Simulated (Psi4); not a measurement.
# M06/4ZaPa-NR (ZORA, density fitting) run of PN (phosphorus nitride)

What is the vertical ionisation energy of PN (phosphorus nitride) at M06/4ZaPa-NR (ZORA, density fitting)? 

The results are computed with Psi4 1.11.

1 further run of the same task is left out (it didn't finish).

**Measured values to compare with.**

From NIST CCCBDB, for the gas: dipole moment 2.75 D.

The runs below are set against these values where they give the same quantity.

### Step 1. Starting point

PN has 2 atoms, charge 0, and is taken as a singlet. SMILES: `N#P`. Geometry: the measured bond length.

Bond lengths: N1–P2 1.491 Å.

### Step 2. A single-point energy at M06/4ZaPa-NR (ZORA, density fitting)

File np.dat:

```
memory 1600 mb

molecule geom {
  0 1
  N      0.000000     0.000000     0.000000
  P      0.000000     0.000000     1.490866
  units angstrom
  no_reorient
  no_com
}

set globals {
  reference    rks
  relativistic zora
}

energy("m06/4ZaPa-NR")
print_variables()
```

Run with:

```console
$ psi4 np.dat np.out -n 1
```

np.out:

```text
[...]
  Running in c2v symmetry.
[...]
  Nuclear repulsion =   37.269350243650337
[...]
  Multiplicity = 1
[...]
  Nalpha       = 11
  Nbeta        = 11
[...]
    Number of basis functions: 154
[...]
   @DF-RKS iter   1:  -396.94637307434931   -1.49907e-01   1.15317e-02 ADIIS/DIIS
[...]
   @DF-RKS iter   9:  -397.34764932715882   -1.60035e-08   3.81482e-07 DIIS
[...]
    Orbital Energies [Eh]
    ---------------------
    Doubly Occupied:
       1A1   -77.727855     2A1   -14.435480     3A1    -6.732456
       1B2    -4.816651     1B1    -4.816651     4A1    -4.811235
       5A1    -0.863544     6A1    -0.513281     2B1    -0.346355
       2B2    -0.346355     7A1    -0.332651
[...]
  @DF-RKS Final Energy:  -397.34764932715882
   => Energetics <=
    Nuclear Repulsion Energy =             37.2693502436503366
    One-Electron Energy =                -621.7492060172397714
    Two-Electron Energy =                 209.3157419897345619
    DFT Exchange-Correlation Energy =     -22.1835355433039574
    Empirical Dispersion Energy =           0.0000000000000000
    VV10 Nonlocal Energy =                  0.0000000000000000
    Total Energy =                       -397.3476493271588197
[...]
 Multipole Moments:
 ------------------------------------------------------------------------------------
     Multipole            Electronic (a.u.)      Nuclear  (a.u.)        Total (a.u.)
 ------------------------------------------------------------------------------------
 L = 1.  Multiply by 2.5417464519 to convert [e a0] to [Debye]
 Dipole X            :          0.0000000            0.0000000            0.0000000
 Dipole Y            :          0.0000000            0.0000000            0.0000000
 Dipole Z            :        -41.0943769           42.2599264            1.1655495
 Magnitude           :                                                    1.1655495
[...]
```

It took 27 s on 1 thread of AMD EPYC 9R45 (Zen 5), shared host; peak memory 0.88 GiB.

### Step 3. The doublet cation, same level

File job.in:

```
memory 1.6 GB

molecule {
  1 2
  N      0.00000000     0.00000000     0.00000000
  P      0.00000000     0.00000000     2.81732843
  units au
  no_reorient
  no_com
}

set globals {
  reference uks
  relativistic zora
}

energy("m06/4ZaPa-NR")
```

Run with:

```console
$ psi4 job.in job.out -n 1
```

job.out:

```text
[...]
  Running in c2v symmetry.
[...]
  Nuclear repulsion =   37.269350240433276
[...]
  Multiplicity = 2
[...]
  Nalpha       = 11
  Nbeta        = 10
[...]
    Number of basis functions: 154
[...]
   @DF-UKS iter   1:  -396.57122720737806    2.25239e-01   1.01192e-02 ADIIS/DIIS
[...]
   @DF-UKS iter  12:  -396.92050396118680   -1.62693e-07   7.29029e-07 DIIS
[...]
   @S^2 Observed:                8.203089547E-01
[...]
    Orbital Energies [Eh]
    ---------------------
    Alpha Occupied:
       1A1   -78.100743     2A1   -14.814863     3A1    -7.093647
       4A1    -5.177420     1B2    -5.176721     1B1    -5.176721
       5A1    -1.223866     6A1    -0.857572     7A1    -0.705032
       2B1    -0.685788     2B2    -0.685788
    Alpha Virtual:
       3B2    -0.387356     3B1    -0.387356     8A1    -0.224180
       9A1    -0.190689     4B2    -0.148153     4B1    -0.148153
      10A1    -0.139923    11A1    -0.123296     1A2    -0.123294
       5B2    -0.104209     5B1    -0.104209    12A1    -0.088280
       6B1    -0.036076     6B2    -0.036076    13A1    -0.009935
[...]
  @DF-UKS Final Energy:  -396.92050396118680
   => Energetics <=
    Nuclear Repulsion Energy =             37.2693502404332762
    One-Electron Energy =                -614.0407828424511081
    Two-Electron Energy =                 201.8057479744344391
    DFT Exchange-Correlation Energy =     -21.9548193336033677
    Empirical Dispersion Energy =           0.0000000000000000
    VV10 Nonlocal Energy =                  0.0000000000000000
    Total Energy =                       -396.9205039611867960
[...]
 Multipole Moments:
 ------------------------------------------------------------------------------------
     Multipole            Electronic (a.u.)      Nuclear  (a.u.)        Total (a.u.)
 ------------------------------------------------------------------------------------
 L = 1.  Multiply by 2.5417464519 to convert [e a0] to [Debye]
 Dipole X            :          0.0000000            0.0000000            0.0000000
 Dipole Y            :          0.0000000            0.0000000            0.0000000
 Dipole Z            :        -39.5803092           42.2599264            2.6796173
 Magnitude           :                                                    2.6796173
[...]
```

It took 36 s on 1 thread of AMD EPYC 9R45 (Zen 5), shared host; peak memory 0.89 GiB.

### Step 4. What came out

At M06/4ZaPa-NR (ZORA, density fitting):

| quantity | value |
| --- | --- |
| singlet PN: total energy | -397.34765 Eh |
| singlet PN: dipole moment | 2.96 D |
| singlet PN: HOMO energy | -9.05 eV |
| singlet PN: LUMO energy | -2.38 eV |
| singlet PN: HOMO–LUMO gap | 6.67 eV |
| doublet cation: total energy | -396.92050 Eh |
| doublet cation: HOMO energy (highest over α and β) | -17.69 eV |
| doublet cation: LUMO energy (lowest over α and β) | -13.68 eV |
| doublet cation: ⟨S²⟩ | 0.820 |
| vertical ionisation energy (to the doublet cation) | 11.623 eV |

In words: The vertical ionisation energy comes to 11.62 eV (1121 kJ/mol). −ε(HOMO) before ionisation, 9.05 eV, is 2.57 eV below this ionisation energy. At M06/4ZaPa-NR: The measured dipole moment is 2.75 D (NIST CCCBDB); the computed value is 0.21 D (8 %) too high.
